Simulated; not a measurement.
**C₂H₅ClO: a spread of methods and bases**

Aim: run C₂H₅ClO under a spread of inputs, and see what each costs and gives.

Computed with an electronic-structure code, Gaussian basis. Level: the settings change from run to run.

## 1. The molecule

The geometry comes from an earlier relaxation with PBE0-D4 in a triple-zeta def2 set; it is a stationary point, not always the lowest conformer.

SMILES `CC(O)Cl`, 9 atoms, charge 0, spin multiplicity 1.

Atoms are counted from 1 here; the program's logs count them from 0.

Bond lengths: C1–C2 1.507 Å, C1–H5 1.090 Å, C1–H6 1.093 Å, C1–H7 1.093 Å, C2–O3 1.375 Å, C2–Cl4 1.825 Å, C2–H8 1.089 Å, O3–H9 0.963 Å. Angles: C2–C1–H5 111.0°, C2–C1–H6 110.4°, C2–C1–H7 109.0°, H5–C1–H6 108.2°, H5–C1–H7 109.2°, H6–C1–H7 109.0°, C1–C2–O3 114.0°, C1–C2–Cl4 108.5°, C1–C2–H8 112.3°, O3–C2–Cl4 110.9°, O3–C2–H8 106.6°, Cl4–C2–H8 104.2°, C2–O3–H9 108.9°.

## 2. wB97M-V/def2-SVPD

This run has multiplicity 3, atoms shaken by 0.15 Å, density fitting with cc-pVTZ-jkfit.

The input, in.yaml:

```yaml
crystal:
  periodic: [false, false, false]
  atoms:
    - {symbol: C, position_ang: [0.337851, 0.785570, -0.588328]}
    - {symbol: C, position_ang: [-0.150811, -0.616171, 0.367950]}
    - {symbol: O, position_ang: [0.544223, -0.910683, 1.006349]}
    - {symbol: Cl, position_ang: [-2.003443, -0.846071, -0.050087]}
    - {symbol: H, position_ang: [-0.080348, 0.988597, -1.342297]}
    - {symbol: H, position_ang: [0.112863, 1.404361, -0.023309]}
    - {symbol: H, position_ang: [1.345440, 0.756429, -0.371008]}
    - {symbol: H, position_ang: [0.263618, -1.587620, -0.867286]}
    - {symbol: H, position_ang: [-0.063234, -0.230509, 2.005860]}
basis:
  gaussian: {orbitals: def2-SVPD, fitting: {mean_field: cc-pVTZ-jkfit}}
magnetization: {spin_polarized: true, initial_magnetization: 2}
hamiltonian: {xc: {name: wB97M-V}}
```

On the command line:

```console
> dft run in.yaml --threads 2 --pin off --events-out ev --progress --plain --max-ram 4352MiB
```

The program printed, cut to the lines that bear on the results:

```text
Functional definition: wB97M-V
  name "wB97M-V"
  cite "Mardirossian & Head-Gordon, J. Chem. Phys. 144, 214110 (2016) doi:10.1063/1.4952647"
  cite "Becke, J. Chem. Phys. 107, 8554 (1997) doi:10.1063/1.475007"
  cite "Vydrov & Van Voorhis, J. Chem. Phys. 133, 244103 (2010) doi:10.1063/1.3521275"
  # Of w^i u^j: cxij and so on, Table III.
[...]
  gx(w, u) = 1 - cx + cx01*u + cx10*w
  gss(w, u) = css00 + css04*u^4 + css10*w + css20*w^2 + css43*w^4*u^3
  gos(w, u) = cos00 + cos10*w + (cos20 + cos21*u)*w^2 + (cos60 + cos61*u)*w^6
[...]
      + integral(e_c_pw_mod_opposite_spin*gos(b97_w_opposite, b97_u_opposite)) + vv10(b, c)
508 factors; integrals over basis functions are off by at most 2.6e-1 eV
508 factors; integrals over basis functions are off by at most 4.3e-4 eV
[...]
mean field -16701.42512234 eV, -613.7660526135 hartree, gradient 8.3e-5 eV, S^2 2.006479; 0 other end points of the search recorded, 0 dependent functions left out
reference -16701.42517843 eV, -613.7660546746 hartree; 22, 20 occupied and 108, 110 virtual orbitals, 508 factors
Total energy: -16701.42517843 eV, -613.7660546746 hartree
```

Run time: 24 s. Hardware: 2 threads of Arm Neoverse N1, shared host; peak memory 0.48 GiB.

⟨S²⟩ 2.006.

## 3. PBE0/6-31G

This run has D3(BJ) with three-body dispersion, high accuracy.

The input, in.yaml:

```yaml
crystal:
  periodic: [false, false, false]
  atoms:
    - {symbol: C, position_ang: [0.275580, 0.738679, -0.493368]}
    - {symbol: C, position_ang: [-0.105643, -0.638266, -0.015383]}
    - {symbol: O, position_ang: [0.358507, -0.941336, 1.242443]}
    - {symbol: Cl, position_ang: [-1.922489, -0.794735, -0.093203]}
    - {symbol: H, position_ang: [-0.085220, 0.913158, -1.506671]}
    - {symbol: H, position_ang: [-0.156509, 1.501772, 0.158956]}
    - {symbol: H, position_ang: [1.364130, 0.832513, -0.478517]}
    - {symbol: H, position_ang: [0.258386, -1.420820, -0.679023]}
    - {symbol: H, position_ang: [0.101857, -0.237163, 1.847665]}
basis:
  gaussian: {orbitals: 6-31G}
hamiltonian: {xc: {name: PBE0}, dispersion: d3bjatm}
accuracy: high
```

Launched as before.

The program printed:

```text
Functional definition: PBE0
  name "PBE0"
  cite "Adamo & Barone, J. Chem. Phys. 110, 6158 (1999) doi:10.1063/1.478522"
  cite "Perdew, Burke & Ernzerhof, Phys. Rev. Lett. 77, 3865 (1996) doi:10.1103/PhysRevLett.77.3865"
  parent pbe
  parameter a = 0.25
  parameter kappa = 0.804
  parameter beta = 0.06672455060314922
  exchange = (1 - a)*pbe_x(kappa = kappa, mu = beta*pi^2/3) + a*exact_x
  correlation = pbe_c(beta = beta)
1271 factors; integrals over basis functions are off by at most 4.2e-9 eV
mean field evaluation 1: about -16710.0793 eV, gradient 4.3e1 eV
mean field evaluation 2: about -16708.4462 eV, gradient 5.3e1 eV
mean field evaluation 4: about -16713.8578 eV, gradient 1.2e0 eV
mean field evaluation 8: about -16714.0731 eV, gradient 1.3e-1 eV
mean field evaluation 16: about -16714.0731 eV, gradient 8.3e-6 eV
mean field -16714.07312697 eV, -614.2308582106 hartree, gradient 3.4e-8 eV, S^2 0.000000; 0 other end points of the search recorded, 0 dependent functions left out
reference -16714.07312868 eV, -614.2308582732 hartree; 21, 21 occupied and 29, 29 virtual orbitals, 1271 factors
Total energy: -16714.21403245 eV, -614.2360363912 hartree
```

It took 4.1 s on 2 threads of Arm Neoverse N1, shared host.

## 4. r2SCAN50/aug-pcseg-2

Set apart from the defaults: multiplicity 3, density fitting with def2-universal-jkfit, a point charge of 2.00 e beside it.

in.yaml, as its differences from that of step 3:

```diff
@@ -13,4 +13,4 @@
 basis:
-  gaussian: {orbitals: 6-31G}
-hamiltonian: {xc: {name: PBE0}, dispersion: d3bjatm}
-accuracy: high
+  gaussian: {orbitals: aug-pcseg-2, fitting: {mean_field: def2-universal-jkfit}, point_charges: [{charge: 2.00, position_ang: [4.942, 0.449, 0.220]}]}
+magnetization: {spin_polarized: true, initial_magnetization: 2}
+hamiltonian: {xc: {name: r2SCAN50}}
```

Launched as before.

The program printed, cut to the lines that bear on the results:

```text
Functional definition: r2SCAN50
  name "r2SCAN50"
  cite "Bursch, Neugebauer, Ehlert & Grimme, J. Chem. Phys. 156, 134105 (2022) doi:10.1063/5.0086040"
  cite "Furness, Kaplan, Ning, Perdew & Sun, J. Phys. Chem. Lett. 11, 8208 (2020) doi:10.1021/acs.jpclett.0c02405"
  cite "Furness, Kaplan, Ning, Perdew & Sun, J. Phys. Chem. Lett. 11, 9248 (2020) doi:10.1021/acs.jpclett.0c03077"
  parent r2scan
[...]
445 factors; integrals over basis functions are off by at most 1.1e0 eV
[...]
mean field -16726.35556935 eV, -614.6822296425 hartree, gradient 5.0e-6 eV, S^2 2.008117; 4 other end points of the search recorded, 0 dependent functions left out
reference -16726.35560647 eV, -614.6822310069 hartree; 22, 20 occupied and 281, 283 virtual orbitals, 445 factors
Total energy: -16726.35560647 eV, -614.6822310069 hartree
```

It took 3.1 min on 2 threads of Arm Neoverse N1, shared host; peak memory 0.8 GiB.

⟨S²⟩ 2.008.

## 5. LC-wPBE/def2-SVPD

in.yaml, as its differences from that of step 4:

```diff
@@ -13,4 +13,4 @@
 basis:
-  gaussian: {orbitals: aug-pcseg-2, fitting: {mean_field: def2-universal-jkfit}, point_charges: [{charge: 2.00, position_ang: [4.942, 0.449, 0.220]}]}
-magnetization: {spin_polarized: true, initial_magnetization: 2}
-hamiltonian: {xc: {name: r2SCAN50}}
+  gaussian: {orbitals: def2-SVPD}
+hamiltonian: {xc: {name: LC-wPBE}}
+output: {forces: true}
```

Launched as before.

The program printed, cut to the lines that bear on the results:

```text
Functional definition: LC-wPBE
  name "LC-wPBE"
  cite "Vydrov & Scuseria, J. Chem. Phys. 125, 234109 (2006) doi:10.1063/1.2409292"
  cite "Heyd & Scuseria, J. Chem. Phys. 120, 7274 (2004) doi:10.1063/1.1668634"
  cite "Ernzerhof & Perdew, J. Chem. Phys. 109, 3313 (1998) doi:10.1063/1.476928"
  cite "Perdew, Burke & Ernzerhof, Phys. Rev. Lett. 77, 3865 (1996) doi:10.1103/PhysRevLett.77.3865"
  parent pbe
[...]
1119 factors; their error is unknown
526 factors; integrals over basis functions are off by at most 3.4e-5 eV
[...]
mean field -16713.11371177 eV, -614.1956003522 hartree, gradient 5.4e-5 eV, S^2 0.000000; 0 other end points of the search recorded, 0 dependent functions left out
[...]
reference -16713.11371178 eV, -614.1956003525 hartree; 21, 21 occupied and 109, 109 virtual orbitals, 1119 factors
Total energy: -16713.11371178 eV, -614.1956003525 hartree
Atom 0 at     0.275580     0.738679    -0.493368 Å, force     0.036142    -0.062836     0.061243 eV/Å
Atom 1 at    -0.105643    -0.638266    -0.015383 Å, force    -0.267616     0.000870     0.062115 eV/Å
Atom 2 at     0.358507    -0.941336     1.242443 Å, force    -0.105244     0.090299    -0.052662 eV/Å
Atom 3 at    -1.922489    -0.794735    -0.093203 Å, force     0.212295     0.002637     0.054521 eV/Å
Atom 4 at    -0.085220     0.913158    -1.506671 Å, force    -0.078600     0.014402    -0.180574 eV/Å
Atom 5 at    -0.156509     1.501772     0.158956 Å, force    -0.078343     0.127677     0.107486 eV/Å
Atom 6 at     1.364130     0.832513    -0.478517 Å, force     0.166936     0.002097     0.002127 eV/Å
Atom 7 at     0.258386    -1.420820    -0.679023 Å, force     0.085266    -0.155622    -0.158090 eV/Å
Atom 8 at     0.101857    -0.237163     1.847665 Å, force     0.029163    -0.019523     0.103834 eV/Å
Dipole moment:     0.318927     0.374675    -0.046299 e Å
```

It took 4.2 s on 2 threads of Arm Neoverse N1, shared host.

Largest force 0.275 eV/Å, dipole 2.37 D.

## 6. rPW86-PBE/aug-cc-pVTZ

This run has multiplicity 3, the search for lower states set to off.

in.yaml, as its differences from that of step 5:

```diff
@@ -13,4 +13,6 @@
 basis:
-  gaussian: {orbitals: def2-SVPD}
-hamiltonian: {xc: {name: LC-wPBE}}
+  gaussian: {orbitals: aug-cc-pVTZ}
+magnetization: {spin_polarized: true, initial_magnetization: 2}
+hamiltonian: {xc: {name: rPW86-PBE}}
+scf: {lower_state_search: off}
 output: {forces: true}
```

Same command.

The program printed, cut to the lines that bear on the results:

```text
Functional definition: rPW86-PBE
  name "rPW86-PBE"
  cite "Murray, Lee & Langreth, J. Chem. Theory Comput. 5, 2754 (2009) doi:10.1021/ct900365q"
  cite "Perdew, Burke & Ernzerhof, Phys. Rev. Lett. 77, 3865 (1996) doi:10.1103/PhysRevLett.77.3865"
  parent pbe
[...]
1277 factors; their error is unknown
[...]
mean field -16740.48744555 eV, -615.2015665141 hartree, gradient 9.0e-6 eV, S^2 2.002807; 0 other end points of the search recorded, 0 dependent functions left out
[...]
reference -16740.48758868 eV, -615.2015717740 hartree; 22, 20 occupied and 281, 283 virtual orbitals, 1277 factors
Total energy: -16740.48758868 eV, -615.2015717740 hartree
Atom 0 at     0.275580     0.738679    -0.493368 Å, force     0.977836     0.780760    -0.136822 eV/Å
Atom 1 at    -0.105643    -0.638266    -0.015383 Å, force     3.979920    -0.696600    -0.803982 eV/Å
Atom 2 at     0.358507    -0.941336     1.242443 Å, force     0.882803    -0.826865    -0.266100 eV/Å
Atom 3 at    -1.922489    -0.794735    -0.093203 Å, force    -4.540259    -0.286077     0.232539 eV/Å
Atom 4 at    -0.085220     0.913158    -1.506671 Å, force    -0.173845    -0.216640    -0.255897 eV/Å
Atom 5 at    -0.156509     1.501772     0.158956 Å, force    -0.111277     0.137272     0.277147 eV/Å
Atom 6 at     1.364130     0.832513    -0.478517 Å, force    -0.031689     0.194080    -0.016152 eV/Å
Atom 7 at     0.258386    -1.420820    -0.679023 Å, force    -0.033436    -0.109888    -0.363078 eV/Å
Atom 8 at     0.101857    -0.237163     1.847665 Å, force    -0.950053     1.023958     1.332345 eV/Å
Dipole moment:     0.249351     0.106424    -0.327930 e Å
Checks for a lower state left out: stability, starts, cluster_reference, orbital_swaps, neighbouring_geometries, increment
```

Wall time 28 s (2 threads of Arm Neoverse N1, shared host); peak memory 0.52 GiB.

Largest force 4.555 eV/Å, dipole 2.04 D, ⟨S²⟩ 2.003.

## 7. wB97X-V/cc-pVTZ

This run has charge +1, multiplicity 2, atoms shaken by 0.08 Å.

The input, in.yaml:

```yaml
crystal:
  periodic: [false, false, false]
  atoms:
    - {symbol: C, position_ang: [0.319299, 0.605968, -0.480406]}
    - {symbol: C, position_ang: [-0.039615, -0.763329, -0.032368]}
    - {symbol: O, position_ang: [0.393585, -0.899079, 1.193721]}
    - {symbol: Cl, position_ang: [-1.977815, -0.836927, -0.123260]}
    - {symbol: H, position_ang: [-0.032472, 1.016393, -1.446233]}
    - {symbol: H, position_ang: [-0.222385, 1.374247, 0.173522]}
    - {symbol: H, position_ang: [1.321004, 0.764772, -0.456691]}
    - {symbol: H, position_ang: [0.196796, -1.393556, -0.770757]}
    - {symbol: H, position_ang: [0.122303, -0.149519, 1.725605]}
basis:
  gaussian: {orbitals: cc-pVTZ}
total_charge: 1
magnetization: {spin_polarized: true, initial_magnetization: 1}
hamiltonian: {xc: {name: wB97X-V}}
output: {forces: true}
```

The command is unchanged.

The program printed, cut to the lines that bear on the results:

```text
Functional definition: wB97X-V
  name "wB97X-V"
  cite "Mardirossian & Head-Gordon, Phys. Chem. Chem. Phys. 16, 9904 (2014) doi:10.1039/C3CP54374A"
  cite "Becke, J. Chem. Phys. 107, 8554 (1997) doi:10.1063/1.475007"
  cite "Vydrov & Van Voorhis, J. Chem. Phys. 133, 244103 (2010) doi:10.1063/1.3521275"
[...]
      + integral(e_c_pw_opposite_spin*poly(b97_u_opposite, cos0, cos1)) + vv10(b, c)
1083 factors; their error is unknown
249 factors; integrals over basis functions are off by at most 2.3e-5 eV
[...]
mean field -16712.68741402 eV, -614.1799341988 hartree, gradient 2.3e-6 eV, S^2 0.753840; 4 other end points of the search recorded, 0 dependent functions left out
[...]
reference -16712.68741255 eV, -614.1799341449 hartree; 21, 20 occupied and 173, 174 virtual orbitals, 1083 factors
Total energy: -16712.68741255 eV, -614.1799341449 hartree
Atom 0 at     0.319299     0.605968    -0.480406 Å, force    -5.353341     3.900387    -0.868877 eV/Å
Atom 1 at    -0.039615    -0.763329    -0.032368 Å, force    -0.004582     3.314384     2.125824 eV/Å
Atom 2 at     0.393585    -0.899079     1.193721 Å, force    -0.210686    -2.125652     0.468816 eV/Å
Atom 3 at    -1.977815    -0.836927    -0.123260 Å, force    -0.156302     0.068123    -0.187962 eV/Å
Atom 4 at    -0.032472     1.016393    -1.446233 Å, force     0.097727    -1.109994    -0.079537 eV/Å
Atom 5 at    -0.222385     1.374247     0.173522 Å, force     1.119181    -0.879425    -0.201675 eV/Å
Atom 6 at     1.321004     0.764772    -0.456691 Å, force     3.243544    -0.000229     0.476544 eV/Å
Atom 7 at     0.196796    -1.393556    -0.770757 Å, force     1.039069    -3.632887    -2.151652 eV/Å
Atom 8 at     0.122303    -0.149519     1.725605 Å, force     0.225390     0.465294     0.418519 eV/Å
Dipole moment:    -0.044015     0.238313    -0.125358 e Å
```

It took 92 s on 2 threads of Arm Neoverse N1, shared host; peak memory 0.9 GiB.

Largest force 6.680 eV/Å, ⟨S²⟩ 0.754.

## 8. PBE0-DH/aug-cc-pVTZ

Options: charge -1, multiplicity 2.

The input, in.yaml:

```yaml
crystal:
  periodic: [false, false, false]
  atoms:
    - {symbol: C, position_ang: [0.275580, 0.738679, -0.493368]}
    - {symbol: C, position_ang: [-0.105643, -0.638266, -0.015383]}
    - {symbol: O, position_ang: [0.358507, -0.941336, 1.242443]}
    - {symbol: Cl, position_ang: [-1.922489, -0.794735, -0.093203]}
    - {symbol: H, position_ang: [-0.085220, 0.913158, -1.506671]}
    - {symbol: H, position_ang: [-0.156509, 1.501772, 0.158956]}
    - {symbol: H, position_ang: [1.364130, 0.832513, -0.478517]}
    - {symbol: H, position_ang: [0.258386, -1.420820, -0.679023]}
    - {symbol: H, position_ang: [0.101857, -0.237163, 1.847665]}
basis:
  gaussian: {orbitals: aug-cc-pVTZ}
total_charge: -1
magnetization: {spin_polarized: true, initial_magnetization: 1}
hamiltonian: {xc: {name: PBE0-DH}}
output: {forces: true}
```

Launched as before.

The program printed, cut to the lines that bear on the results:

```text
Functional definition: PBE0-DH
  name "PBE0-DH"
  cite "Brémond & Adamo, J. Chem. Phys. 135, 024106 (2011) doi:10.1063/1.3604569"
  cite "Perdew, Burke & Ernzerhof, Phys. Rev. Lett. 77, 3865 (1996) doi:10.1103/PhysRevLett.77.3865"
[...]
1721 factors; integrals over basis functions are off by at most 1.3e-3 eV
[...]
a density is far from that of the atoms, so the factors are made again for it
1737 factors; integrals over basis functions are off by at most 1.3e-3 eV
[...]
mean field -16714.74386046 eV, -614.2555072117 hartree, gradient 7.2e-6 eV, S^2 0.750065; 11 other end points of the search recorded, 0 dependent functions left out
8 core orbitals not correlated: weight in the atoms' cores, before any rotation towards them, 1.000 or more for the frozen orbitals, at most 0.000 for the correlated occupied ones
[...]
Total energy: -16718.08034577 eV, -614.3781207852 hartree
Atom 0 at     0.275580     0.738679    -0.493368 Å, force    -0.073093    -0.013820     0.053618 eV/Å
Atom 1 at    -0.105643    -0.638266    -0.015383 Å, force     0.412614     0.046273     0.090675 eV/Å
Atom 2 at     0.358507    -0.941336     1.242443 Å, force    -0.264447     0.037180    -0.126872 eV/Å
Atom 3 at    -1.922489    -0.794735    -0.093203 Å, force    -0.093363    -0.076323    -0.033311 eV/Å
Atom 4 at    -0.085220     0.913158    -1.506671 Å, force     0.029959    -0.021570     0.028394 eV/Å
Atom 5 at    -0.156509     1.501772     0.158956 Å, force     0.108452    -0.091054    -0.064917 eV/Å
Atom 6 at     1.364130     0.832513    -0.478517 Å, force    -0.136761     0.008177     0.007765 eV/Å
Atom 7 at     0.258386    -1.420820    -0.679023 Å, force    -0.112777     0.139072     0.105157 eV/Å
Atom 8 at     0.101857    -0.237163     1.847665 Å, force     0.129417    -0.027936    -0.060509 eV/Å
Dipole moment:    -1.190069    -1.323507    -0.443864 e Å
```

Wall time 7.1 min (2 threads of Arm Neoverse N1, shared host); peak memory 1.8 GiB.

Largest force 0.425 eV/Å, ⟨S²⟩ 0.750.

## 9. r2SCAN/6-31++G**

Set apart from the defaults: high accuracy.

in.yaml, as its differences from that of step 8:

```diff
@@ -13,6 +13,5 @@
 basis:
-  gaussian: {orbitals: aug-cc-pVTZ}
-total_charge: -1
-magnetization: {spin_polarized: true, initial_magnetization: 1}
-hamiltonian: {xc: {name: PBE0-DH}}
+  gaussian: {orbitals: "6-31++G**"}
+hamiltonian: {xc: {name: r2SCAN}}
+accuracy: high
 output: {forces: true}
```

Launched as before.

The program printed, cut to the lines that bear on the results:

```text
Functional definition: r2SCAN
  name "r2SCAN"
  cite "Furness, Kaplan, Ning, Perdew & Sun, J. Phys. Chem. Lett. 11, 8208 (2020) doi:10.1021/acs.jpclett.0c02405"
  cite "Furness, Kaplan, Ning, Perdew & Sun, J. Phys. Chem. Lett. 11, 9248 (2020) doi:10.1021/acs.jpclett.0c03077"
  parent r2scan
[...]
2398 factors; integrals over basis functions are off by at most 3.9e-9 eV
[...]
mean field -16722.07426072 eV, -614.5248944526 hartree, gradient 5.0e-8 eV, S^2 0.000000; 0 other end points of the search recorded, 0 dependent functions left out
[...]
reference -16722.07426285 eV, -614.5248945308 hartree; 21, 21 occupied and 89, 89 virtual orbitals, 2398 factors
Total energy: -16722.07426285 eV, -614.5248945308 hartree
Atom 0 at     0.275580     0.738679    -0.493368 Å, force     0.046895     0.143339    -0.034245 eV/Å
Atom 1 at    -0.105643    -0.638266    -0.015383 Å, force     0.233323    -0.025358    -0.259636 eV/Å
Atom 2 at     0.358507    -0.941336     1.242443 Å, force     0.233949    -0.287931     0.212850 eV/Å
Atom 3 at    -1.922489    -0.794735    -0.093203 Å, force    -0.540431    -0.048791    -0.015847 eV/Å
Atom 4 at    -0.085220     0.913158    -1.506671 Å, force    -0.028359     0.030002    -0.091555 eV/Å
Atom 5 at    -0.156509     1.501772     0.158956 Å, force    -0.032692     0.084073     0.050262 eV/Å
Atom 6 at     1.364130     0.832513    -0.478517 Å, force     0.090931     0.004565     0.002713 eV/Å
Atom 7 at     0.258386    -1.420820    -0.679023 Å, force     0.065481    -0.092069    -0.038336 eV/Å
Atom 8 at     0.101857    -0.237163     1.847665 Å, force    -0.069098     0.192170     0.173793 eV/Å
Dipole moment:     0.333097     0.386308    -0.039353 e Å
```

It took 20 s on 2 threads of Arm Neoverse N1, shared host.

Largest force 0.543 eV/Å, dipole 2.46 D.

## 10. The runs in one table

```csv
level,charge,multiplicity,geometry,functions,energy (eV),time
wB97M-V/def2-SVPD,0,3,shaken,130,-16701.425,24 s
PBE0/6-31G,0,1,relaxed,50,-16714.214,4.1 s
r2SCAN50/aug-pcseg-2,0,3,"relaxed, point charge",303,-16726.356,3.1 min
LC-wPBE/def2-SVPD,0,1,relaxed,130,-16713.114,4.2 s
rPW86-PBE/aug-cc-pVTZ,0,3,relaxed,303,-16740.488,28 s
wB97X-V/cc-pVTZ,1,2,shaken,194,-16712.687,92 s
PBE0-DH/aug-cc-pVTZ,-1,2,relaxed,303,-16718.080,7.1 min
r2SCAN/6-31++G**,0,1,relaxed,110,-16722.074,20 s
```

## 11. What came out

| quantity | value |
| --- | --- |
| runs | 8 |
| quickest | PBE0/6-31G, 4.1 s |
| slowest | PBE0-DH/aug-cc-pVTZ, 7.1 min |
| spread of total energies, same state and geometry | 9.0 eV |
| dipole, same state and geometry | 2.37 to 2.46 D |

PBE0-DH/aug-cc-pVTZ took 105 times as long as PBE0/6-31G. The jobs differ in tasks and options as well as level. Total energies at one charge and spin differ by 9 eV between levels, so only differences within one level mean anything. At the PBE0-D4/def2-TZVP geometry and in the same state, runs without warnings or point charges leave forces up to 0.54 eV/Å (r2SCAN/6-31++G**).
